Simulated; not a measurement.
# AlC (doublet): correlated methods under varied settings at distance Al1–C2 = 1.956 Å

What do other methods and options give for AlC (doublet) at this geometry, and how long do they take?

Program: an electronic-structure code, Gaussian basis. Level of theory: the settings change from run to run. These are calculated values, not measurements.

29 further runs of the same task are left out: 6 for a known fault of the program, 22 that didn't finish, 1 set aside as unsound or not needed.

### 1 The system

The geometry derives from a PBE0/def2-TZVP stationary point (not a proven minimum). One bond is set to the value named and the two fragments are kept rigid.

2 atoms, charge 0, spin multiplicity 2.

Atoms are counted from 1 here; the program's logs count them from 0.

Bond lengths: Al1–C2 1.956 Å.

### 2 CCSD on UHF/STO-3G

in.yaml

```yaml
crystal:
  periodic: [false, false, false]
  atoms:
    - {symbol: Al, position_ang: [0.000000, 0.000000, 0.000000]}
    - {symbol: C, position_ang: [0.000000, 0.000000, 1.955903]}
basis:
  gaussian: {orbitals: STO-3G}
magnetization: {spin_polarized: true, initial_magnetization: 1}
correlation: {method: ccsd, electrons: all}
accuracy: high
```

Run with:

```
$ dft run in.yaml --threads 1 --pin off --events-out ev --progress --plain --max-ram 2393MiB
```

Standard output (excerpt; [...] marks lines left out):

```text
Functional definition: HF
  name "HF"
  cite "Fock, Z. Phys. 61, 126 (1930) doi:10.1007/BF01340294"
  parent pbe
[...]
224 factors; integrals over basis functions are off by at most 6.8e-9 eV
[...]
mean field -7515.11560879 eV, -276.1754046948 hartree, gradient 9.0e-9 eV, S^2 1.800533; 20 other end points of the search recorded, 0 dependent functions left out
determinant -7515.11560879 eV, -276.1754046948 hartree, with singles and doubles -7517.09360349 eV, -276.2480946594 hartree
determinant -7515.02404988 eV, -276.1720399667 hartree, with singles and doubles -7517.26156178 eV, -276.2542670127 hartree
determinant -7514.81335020 eV, -276.1642968964 hartree, with singles and doubles -7517.18578741 eV, -276.2514823558 hartree
determinant -7513.78483181 eV, -276.1264995427 hartree, with singles and doubles -7515.59190402 eV, -276.1929082216 hartree
determinant -7513.37533541 eV, -276.1114508278 hartree, with singles and doubles -7515.61629580 eV, -276.1938046030 hartree
determinant -7513.18039508 eV, -276.1042869025 hartree, with singles and doubles -7515.55133566 eV, -276.1914173617 hartree
determinant -7512.64719845 eV, -276.0846922880 hartree, with singles and doubles -7515.58652979 eV, -276.1927107224 hartree
determinant -7512.23270310 eV, -276.0694598648 hartree, with singles and doubles -7515.41967043 eV, -276.1865787538 hartree
determinant -7512.00403278 eV, -276.0610563854 hartree, with singles and doubles -7515.56254552 eV, -276.1918293166 hartree
determinant -7515.11560879 eV, -276.1754046948 hartree, with singles and doubles -7517.69083796 eV, -276.2700426213 hartree
determinant -7515.02404988 eV, -276.1720399667 hartree, with singles and doubles -7517.64528926 eV, -276.2683687375 hartree
determinant -7514.81335020 eV, -276.1642968964 hartree, with singles and doubles -7517.77055806 eV, -276.2729722810 hartree
determinant -7513.78483181 eV, -276.1264995427 hartree, with singles and doubles -7515.94406998 eV, -276.2058500820 hartree
determinant -7513.37533541 eV, -276.1114508278 hartree, with singles and doubles -7515.91015507 eV, -276.2046037319 hartree
determinant -7513.18039508 eV, -276.1042869025 hartree, with singles and doubles -7515.57884041 eV, -276.1924281429 hartree
determinant -7512.64719845 eV, -276.0846922880 hartree, with singles and doubles -7515.88336250 eV, -276.2036191232 hartree
determinant -7512.23270310 eV, -276.0694598648 hartree, with singles and doubles -7515.97027406 eV, -276.2068130641 hartree
determinant -7512.00403278 eV, -276.0610563854 hartree, with singles and doubles -7515.88310416 eV, -276.2036096293 hartree
determinant -7514.01615617 eV, -276.1350005562 hartree, with singles and doubles -7516.04150873 eV, -276.2094308900 hartree
reference -7515.11560879 eV, -276.1754046948 hartree; 10, 9 occupied and 4, 5 virtual orbitals, 224 factors
second order -1.00145046 eV of doubles, -0.00000000 eV of singles
cycle   1  -2.57523045 eV  change   -1.3e-6 eV  update   4.1e-6
[...]
cycle  27  -2.57523428 eV  change  -5.5e-10 eV  update  2.4e-10
WARN: the results are in doubt because among natural orbitals full CI differs from the method by +1.571 eV
Total energy: -7517.69084307 eV, -276.2700428091 hartree
In doubt: among natural orbitals full CI differs from the method by +1.571 eV
```

It took 3.2 s on 1 thread of Arm Neoverse V1, shared host.

From the report: ⟨S²⟩ of the determinant 1.801 (pure doublet: 0.75); correlation -2.5752 eV; T1 0.052; largest double amplitude 0.39. The determinant is far from a pure spin state, so its energy mixes those of several spin states (harmless only where they are near-degenerate, as at dissociation). Mind the lines of doubt at the end of the log.

### 3 CISD/cc-pVTZ-DK

in.yaml

```yaml
crystal:
  periodic: [false, false, false]
  atoms:
    - {symbol: Al, position_ang: [0.000000, 0.000000, 0.000000]}
    - {symbol: C, position_ang: [0.000000, 0.000000, 1.955903]}
basis:
  gaussian: {orbitals: cc-pVTZ-DK}
magnetization: {spin_polarized: false, initial_magnetization: 1}
correlation: {active_space: {ras: {orbitals: [3, 1, 54], electrons: 7, max_holes: 2, max_particles: 2}, fixed_orbitals: true}}
scf: {lower_state_search: off}
output: {forces: true}
```

Same command.

Standard output (excerpt; [...] marks lines left out):

```text
Functional definition: HF
  name "HF"
  cite "Fock, Z. Phys. 61, 126 (1930) doi:10.1007/BF01340294"
  parent pbe
[...]
399 factors; integrals over basis functions are off by at most 1.5e-3 eV
[...]
mean field -7620.13845147 eV, -280.0349229763 hartree, gradient 1.2e-6 eV, S^2 0.750000; 2 other end points of the search recorded, 0 dependent functions left out
reference -7620.13845147 eV, -280.0349229763 hartree; 10, 9 occupied and 54, 55 virtual orbitals, 399 factors
state -7624.69102612 eV, -280.2022270086 hartree
[...]
Total energy: -7624.69102612 eV, -280.2022270086 hartree
Relativity: scalar
Atom 0 at     0.000000     0.000000     0.000000 Å, force     0.000000     0.000000    -2.073547 eV/Å
Atom 1 at     0.000000     0.000000     1.955903 Å, force    -0.000000    -0.000000     2.073547 eV/Å
Dipole moment:    -0.000000    -0.000000    -0.190594 e Å
Checks for a lower state left out: starts, cluster_reference, orbital_swaps, neighbouring_geometries, increment
```

Run time: 8 s. Hardware: 1 thread of Arm Neoverse V1, shared host; peak memory 0.45 GiB.

From the report: 19,586 determinants.

### 4 NEVPT2(3,4)/def2-mTZVP

in.yaml

```yaml
crystal:
  periodic: [false, false, false]
  atoms:
    - {symbol: Al, position_ang: [0.000000, 0.000000, 0.000000]}
    - {symbol: C, position_ang: [0.000000, 0.000000, 1.955903]}
basis:
  gaussian: {orbitals: def2-mTZVP}
magnetization: {spin_polarized: false, initial_magnetization: 1}
correlation: {method: sc_nevpt2, electrons: outside_noble_gas, active_space: {window: {electrons: 3, orbitals: 4}}}
accuracy: high
output: {forces: true}
```

The command is unchanged.

Standard output (excerpt; [...] marks lines left out):

```text
Functional definition: HF
  name "HF"
  cite "Fock, Z. Phys. 61, 126 (1930) doi:10.1007/BF01340294"
  parent pbe
[...]
693 factors; integrals over basis functions are off by at most 3.2e-9 eV
[...]
mean field -7607.64138032 eV, -279.5756640824 hartree, gradient 1.8e-8 eV, S^2 0.750000; 17 other end points of the search recorded, 0 dependent functions left out
reference -7607.64138032 eV, -279.5756640824 hartree; 10, 9 occupied and 31, 32 virtual orbitals, 693 factors
state -7608.42879044 eV, -279.6046008704 hartree
state -7608.42879044 eV, -279.6046008704 hartree; corrected -7610.97024519 eV, -279.6979976099 hartree
state -7608.40268431 eV, -279.6036414877 hartree
state -7608.40268431 eV, -279.6036414877 hartree; corrected -7610.99734633 eV, -279.6989935582 hartree
state -7608.40268431 eV, -279.6036414877 hartree; corrected -7610.99734633 eV, -279.6989935582 hartree
[...]
WARN: the results are in doubt because another end's mean lies 0.026 eV lower, and its corrected mean 0.027 eV higher
Total energy: -7610.99734633 eV, -279.6989935582 hartree
Atom 0 at     0.000000     0.000000     0.000000 Å, force     0.000000     0.000000    -1.983461 eV/Å
Atom 1 at     0.000000     0.000000     1.955903 Å, force    -0.000000     0.000000     1.983461 eV/Å
Dipole moment:    -0.000000    -0.000000    -0.322760 e Å
In doubt: another end's mean lies 0.026 eV lower, and its corrected mean 0.027 eV higher
```

It took 5.5 s on 1 thread of Arm Neoverse V1, shared host.

From the report: 6 determinants; active occupations 1.88, 1.00, 0.07, 0.05. The program marks this result as in doubt; its last lines say why.

### 5 CASCI(5,3)/cc-pVDZ

in.yaml

```yaml
crystal:
  periodic: [false, false, false]
  atoms:
    - {symbol: Al, position_ang: [0.000000, 0.000000, 0.000000]}
    - {symbol: C, position_ang: [0.000000, 0.000000, 1.955903]}
basis:
  gaussian: {orbitals: cc-pVDZ}
magnetization: {spin_polarized: false, initial_magnetization: 1}
correlation: {active_space: {window: {electrons: 5, orbitals: 3}, fixed_orbitals: true}}
accuracy: high
scf: {lower_state_search: off}
```

Launched as before.

Standard output:

```text
Functional definition: HF
  name "HF"
  cite "Fock, Z. Phys. 61, 126 (1930) doi:10.1007/BF01340294"
  parent pbe
  exchange = exact_x
  correlation = 0
these checks for a lower state are left out or cut short: stability, starts, cluster_reference, orbital_swaps, neighbouring_geometries, increment
616 factors; integrals over basis functions are off by at most 3.2e-9 eV
mean field evaluation 1: about -7605.1450 eV, gradient 1.5e1 eV
mean field evaluation 2: about -7605.1475 eV, gradient 1.5e1 eV
mean field evaluation 4: about -7606.4616 eV, gradient 2.6e0 eV
mean field evaluation 8: about -7606.6592 eV, gradient 1.4e-1 eV
mean field -7606.65977187 eV, -279.5395906369 hartree, gradient 1.5e-8 eV, S^2 0.750000; 0 other end points of the search recorded, 0 dependent functions left out
reference -7606.65977187 eV, -279.5395906369 hartree; 10, 9 occupied and 22, 23 virtual orbitals, 616 factors
state -7606.65977187 eV, -279.5395906369 hartree
Total energy: -7606.65977187 eV, -279.5395906369 hartree
Checks for a lower state left out: stability, starts, cluster_reference, orbital_swaps, neighbouring_geometries, increment
```

Wall time 0.3 s (1 thread of Arm Neoverse V1, shared host).

From the report: 1 determinant; active occupations 2.00, 2.00, 1.00. With so small a space the active step adds no correlation: the energy is the mean field's.

### 6 MP2 on ROHF/6-31++G**

in.yaml

```yaml
crystal:
  periodic: [false, false, false]
  atoms:
    - {symbol: Al, position_ang: [0.000000, 0.000000, 0.000000]}
    - {symbol: C, position_ang: [0.000000, 0.000000, 1.955903]}
basis:
  gaussian: {orbitals: "6-31++G**"}
magnetization: {spin_polarized: false, initial_magnetization: 1}
correlation: {method: mp2, electrons: valence}
```

Same command.

Standard output (excerpt; [...] marks lines left out):

```text
Functional definition: HF
  name "HF"
  cite "Fock, Z. Phys. 61, 126 (1930) doi:10.1007/BF01340294"
  parent pbe
[...]
348 factors; integrals over basis functions are off by at most 1.1e-3 eV
[...]
mean field -7607.05141285 eV, -279.5539831777 hartree, gradient 2.9e-6 eV, S^2 0.750000; 16 other end points of the search recorded, 0 dependent functions left out
[...]
unrestricted determinant -7607.81558963 eV, -279.5820661564 hartree, S^2 2.3933
6 core orbitals not correlated: weight in the atoms' cores, before any rotation towards them, 1.000 or more for the frozen orbitals, at most 0.000 for the correlated occupied ones
reference -7607.05141285 eV, -279.5539831777 hartree; 4, 3 occupied and 32, 33 virtual orbitals, 348 factors
second order -3.11163386 eV of doubles, -0.04800372 eV of singles
Total energy: -7610.21105043 eV, -279.6700977171 hartree
```

It took 1.1 s on 1 thread of Arm Neoverse V1, shared host.

### 7 CCSDT on ROHF/6-31G

Edit in.yaml of step 6 so:

```diff
@@ -6,4 +6,5 @@
 basis:
-  gaussian: {orbitals: "6-31++G**"}
+  gaussian: {orbitals: 6-31G}
 magnetization: {spin_polarized: false, initial_magnetization: 1}
-correlation: {method: mp2, electrons: valence}
+correlation: {method: ccsdt, electrons: outside_noble_gas}
+accuracy: high
```

The command is unchanged.

Standard output (excerpt; [...] marks lines left out):

```text
Functional definition: HF
  name "HF"
  cite "Fock, Z. Phys. 61, 126 (1930) doi:10.1007/BF01340294"
  parent pbe
[...]
471 factors; integrals over basis functions are off by at most 2.9e-9 eV
[...]
mean field -7606.27237197 eV, -279.5253539532 hartree, gradient 8.7e-9 eV, S^2 0.750000; 16 other end points of the search recorded, 0 dependent functions left out
[...]
determinant -7606.27237197 eV, -279.5253539532 hartree, with singles and doubles -7608.91738394 eV, -279.6225563505 hartree
determinant -7606.00759409 eV, -279.5156235457 hartree, with singles and doubles -7609.12392328 eV, -279.6301465311 hartree
determinant -7605.59912147 eV, -279.5006124537 hartree, with singles and doubles -7609.59477032 eV, -279.6474498408 hartree
determinant -7606.00759409 eV, -279.5156235457 hartree, with singles and doubles -7609.12858424 eV, -279.6303178182 hartree
determinant -7605.59912147 eV, -279.5006124537 hartree, with singles and doubles -7609.59714519 eV, -279.6475371156 hartree
unrestricted determinant -7607.54245304 eV, -279.5720285716 hartree, S^2 1.9348
6 core orbitals not correlated: weight in the atoms' cores, before any rotation towards them, 1.000 or more for the frozen orbitals, at most 0.000 for the correlated occupied ones
reference -7605.59912147 eV, -279.5006124537 hartree; 4, 3 occupied and 12, 13 virtual orbitals, 471 factors
second order -2.71857782 eV of doubles, -0.01687507 eV of singles
cycle   1  -3.09930415 eV  change   -3.6e-1 eV  update   1.6e-1
[...]
cycle  52  -4.32534521 eV  change   2.2e-10 eV  update  7.6e-10
Total energy: -7609.92446668 eV, -279.6595659586 hartree
```

It took 3.8 s on 1 thread of Arm Neoverse V1, shared host.

From the report: correlation -4.3253 eV; T1 0.121; largest double amplitude 0.25.

### 8 BCCD(T)/cc-pVDZ

in.yaml

```yaml
crystal:
  periodic: [false, false, false]
  atoms:
    - {symbol: Al, position_ang: [0.000000, 0.000000, 0.000000]}
    - {symbol: C, position_ang: [0.000000, 0.000000, 1.955903]}
basis:
  gaussian: {orbitals: cc-pVDZ}
magnetization: {spin_polarized: false, initial_magnetization: 1}
hamiltonian: {xc: {name: B3LYP}, pseudopotentials: {relativity: none}}
correlation: {method: bccd_t, electrons: outside_noble_gas, diis_vectors: 12}
```

Same command.

Standard output (excerpt; [...] marks lines left out):

```text
Functional definition: B3LYP
  name "B3LYP"
  cite "Stephens, Devlin, Chabalowski & Frisch, J. Phys. Chem. 98, 11623 (1994) doi:10.1021/j100096a001"
  cite "Becke, Phys. Rev. A 38, 3098 (1988) doi:10.1103/PhysRevA.38.3098"
  cite "Lee, Yang & Parr, Phys. Rev. B 37, 785 (1988) doi:10.1103/PhysRevB.37.785"
  cite "Vosko, Wilk & Nusair, Can. J. Phys. 58, 1200 (1980) doi:10.1139/p80-159"
[...]
315 factors; integrals over basis functions are off by at most 6.0e-4 eV
[...]
mean field -7627.38261189 eV, -280.3011409614 hartree, gradient 6.8e-8 eV, S^2 0.750000; 13 other end points of the search recorded, 0 dependent functions left out
unrestricted determinant -7608.22463092 eV, -279.5970981463 hartree, S^2 2.3866
6 core orbitals not correlated: weight in the atoms' cores, before any rotation towards them, 1.000 or more for the frozen orbitals, at most 0.000 for the correlated occupied ones
reference -7606.36281929 eV, -279.5286778310 hartree; 4, 3 occupied and 22, 23 virtual orbitals, 315 factors
second order -4.65743778 eV of doubles, -0.31312710 eV of singles
cycle   1  -4.80968924 eV  change    1.6e-1 eV  update   1.5e-1
[...]
cycle  44  -5.39046916 eV  change    4.0e-6 eV  update   7.7e-6
perturbative correction -0.43943306 eV, -0.0161488670 hartree
WARN: the results are in doubt because among natural orbitals full CI differs from the method by -0.103 eV
Total energy: -7612.19272151 eV, -279.7429227860 hartree
In doubt: among natural orbitals full CI differs from the method by -0.103 eV
```

Wall time 9 s (1 thread of Arm Neoverse V1, shared host).

From the report: correlation -5.8299 eV; largest double amplitude 0.16. Mind the lines of doubt at the end of the log.

### 9 BCCD on ROHF/STO-3G

in.yaml

```yaml
crystal:
  periodic: [false, false, false]
  atoms:
    - {symbol: Al, position_ang: [0.000000, 0.000000, 0.000000]}
    - {symbol: C, position_ang: [0.000000, 0.000000, 1.955903]}
basis:
  gaussian: {orbitals: STO-3G}
magnetization: {spin_polarized: false, initial_magnetization: 1}
correlation: {method: bccd, electrons: outside_noble_gas}
```

The command is unchanged.

Standard output (excerpt; [...] marks lines left out):

```text
Functional definition: HF
  name "HF"
  cite "Fock, Z. Phys. 61, 126 (1930) doi:10.1007/BF01340294"
  parent pbe
[...]
155 factors; integrals over basis functions are off by at most 2.6e-5 eV
[...]
mean field -7513.99349271 eV, -276.1341676893 hartree, gradient 1.0e-6 eV, S^2 0.750000; 17 other end points of the search recorded, 0 dependent functions left out
[...]
determinant -7513.99349271 eV, -276.1341676893 hartree, with singles and doubles -7515.86880075 eV, -276.2030839888 hartree
determinant -7513.07312719 eV, -276.1003448802 hartree, with singles and doubles -7515.36896416 eV, -276.1847153329 hartree
determinant -7512.22053799 eV, -276.0690128053 hartree, with singles and doubles -7515.51374016 eV, -276.1900357525 hartree
determinant -7505.67789694 eV, -275.8285751813 hartree, with singles and doubles -7510.47390821 eV, -276.0048253446 hartree
determinant -7513.99349271 eV, -276.1341676893 hartree, with singles and doubles -7515.90687667 eV, -276.2044832529 hartree
determinant -7513.07312719 eV, -276.1003448802 hartree, with singles and doubles -7515.39897244 eV, -276.1858181167 hartree
determinant -7512.22053799 eV, -276.0690128053 hartree, with singles and doubles -7515.69382566 eV, -276.1966537729 hartree
unrestricted determinant -7515.11557417 eV, -276.1754034225 hartree, S^2 1.8005
6 core orbitals not correlated: weight in the atoms' cores, before any rotation towards them, 1.000 or more for the frozen orbitals, at most 0.000 for the correlated occupied ones
reference -7513.99349271 eV, -276.1341676893 hartree; 4, 3 occupied and 4, 5 virtual orbitals, 155 factors
second order -1.06642252 eV of doubles, -0.01060921 eV of singles
cycle   1  -1.91282544 eV  change    5.6e-4 eV  update   3.1e-3
[...]
cycle  15  -1.90912291 eV  change    4.6e-6 eV  update   4.9e-6
WARN: the results are in doubt because among natural orbitals full CI differs from the method by -0.162 eV
Total energy: -7515.90261562 eV, -276.2043266622 hartree
In doubt: among natural orbitals full CI differs from the method by -0.162 eV
```

Run time: 1.3 s. Hardware: 1 thread of Arm Neoverse V1, shared host.

From the report: correlation -1.9091 eV; largest double amplitude 0.28. Mind the lines of doubt at the end of the log.

### 10 CCSD(T)/cc-pVTZ-DK

in.yaml

```yaml
crystal:
  periodic: [false, false, false]
  atoms:
    - {symbol: Al, position_ang: [0.000000, 0.000000, 0.000000]}
    - {symbol: C, position_ang: [0.000000, 0.000000, 1.955903]}
basis:
  gaussian: {orbitals: cc-pVTZ-DK, point_charges: [{charge: -1.00, position_ang: [3.360, -0.222, -0.144]}]}
magnetization: {spin_polarized: true, initial_magnetization: 1}
hamiltonian: {xc: {name: PBE}}
correlation: {method: ccsd_t, electrons: valence}
```

The command is unchanged.

Standard output (excerpt; [...] marks lines left out):

```text
Functional definition: PBE
  name "PBE"
  cite "Perdew, Burke & Ernzerhof, Phys. Rev. Lett. 77, 3865 (1996) doi:10.1103/PhysRevLett.77.3865"
  parent pbe
[...]
399 factors; integrals over basis functions are off by at most 1.5e-3 eV
[...]
mean field -7636.17752333 eV, -280.6243479955 hartree, gradient 2.0e-7 eV, S^2 1.750268; 9 other end points of the search recorded, 0 dependent functions left out
6 core orbitals not correlated: weight in the atoms' cores, before any rotation towards them, 1.000 or more for the frozen orbitals, at most 0.000 for the correlated occupied ones
reference -7621.45061603 eV, -280.0831441343 hartree; 4, 3 occupied and 54, 55 virtual orbitals, 399 factors
second order -4.09672342 eV of doubles, -0.29965967 eV of singles
cycle   1  -4.61848076 eV  change   -2.2e-1 eV  update   7.5e-2
[...]
cycle  27  -4.98938268 eV  change   -2.4e-6 eV  update   1.5e-6
perturbative correction -0.35858712 eV, -0.0131778335 hartree
WARN: the results are in doubt because among natural orbitals full CI differs from the method by +1.097 eV
Total energy: -7626.79858583 eV, -280.2796783994 hartree
Relativity: scalar
In doubt: among natural orbitals full CI differs from the method by +1.097 eV
```

Wall time 14 s (1 thread of Arm Neoverse V1, shared host).

From the report: ⟨S²⟩ of the determinant 1.750 (pure doublet: 0.75); correlation -5.3480 eV; T1 0.036; largest double amplitude 0.09. The determinant is far from a pure spin state, so its energy mixes those of several spin states (harmless only where they are near-degenerate, as at dissociation). The orbitals are Kohn-Sham ones, so correlation energy and T1 don't compare with those on Hartree-Fock orbitals. Mind the lines of doubt at the end of the log.

### 11 The runs in one table


```tsv
level	correlated	functions	energy (eV)	from FCI (meV)	time
CCSD on UHF/STO-3G †	all	14	-7517.6908		3.2 s
CISD/cc-pVTZ-DK	valence	64	-7624.6910		8 s
NEVPT2(3,4)/def2-mTZVP †	outside noble gas	41	-7610.9973		5.5 s
CASCI(5,3)/cc-pVDZ		32	-7606.6598	5745.9	0.3 s
MP2 on ROHF/6-31++G**	valence	42	-7610.2111		1.1 s
CCSDT on ROHF/6-31G	outside noble gas	22	-7609.9245		3.8 s
BCCD(T)/cc-pVDZ (on B3LYP orbitals) †	outside noble gas	32	-7612.1927		9 s
BCCD on ROHF/STO-3G †	outside noble gas	14	-7515.9026		1.3 s
CCSD(T)/cc-pVTZ-DK (beside a point charge, on PBE orbitals) †	valence	64	-7626.7986		14 s
```

### 12 Results

```
quantity                                                                value
    runs                                                                    9
quickest                                            CASCI(5,3)/cc-pVDZ, 0.3 s
 slowest  CCSD(T)/cc-pVTZ-DK (beside a point charge, on PBE orbitals) †, 14 s
```

**Reading.** Total energies in different bases, with other cores or another treatment of relativity can't be set against each other. CCSD(T)/cc-pVTZ-DK (beside a point charge, on PBE orbitals) † took 45 times as long as CASCI(5,3)/cc-pVDZ; the jobs differ in more than the method. Hartree-Fock, CASSCF and CASCI lack dynamic correlation by design.
